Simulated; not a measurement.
A calculation on rock-salt SrTe returned lattice constant a 6.526 Å, bulk modulus 39.3 GPa, cohesive energy 4.37 eV/atom.

For reference: lattice constant a 6.659 Å (measured, temperature not stated, no zero-point or thermal correction, our sources range from 6.640 to 6.659; as tabulated in Roshan et al. (2021), arXiv:2110.13857); bulk modulus 39.5 GPa (measured, temperature not stated, no zero-point or thermal correction; as tabulated in Roshan et al. (2021), arXiv:2110.13857).

### Question
Which level of theory produced these numbers?
A) Hartree–Fock
B) LDA
C) HSE06
D) PBE

### Answer
B, LDA

The others give: HSE06 6.695 Å, 34.3 GPa, 3.84 eV/atom; PBE 6.718 Å, 32.4 GPa, 3.76 eV/atom; Hartree–Fock 6.943 Å, 30.1 GPa, 3.00 eV/atom.

Unless a cell is named, each level is at its own relaxed cell (Hartree–Fock 41.84, HSE06 37.51, LDA 34.74, PBE 37.91 Å³/atom).

Caveats: Hartree–Fock's cell is over a tenth larger in volume than the measured one, in the same rock-salt structure; the method leaves out electron correlation, which helps bind the crystal. The program's density-functional and Hartree–Fock values are scalar-relativistic unless marked +SOC, with PAW data made under PBE.
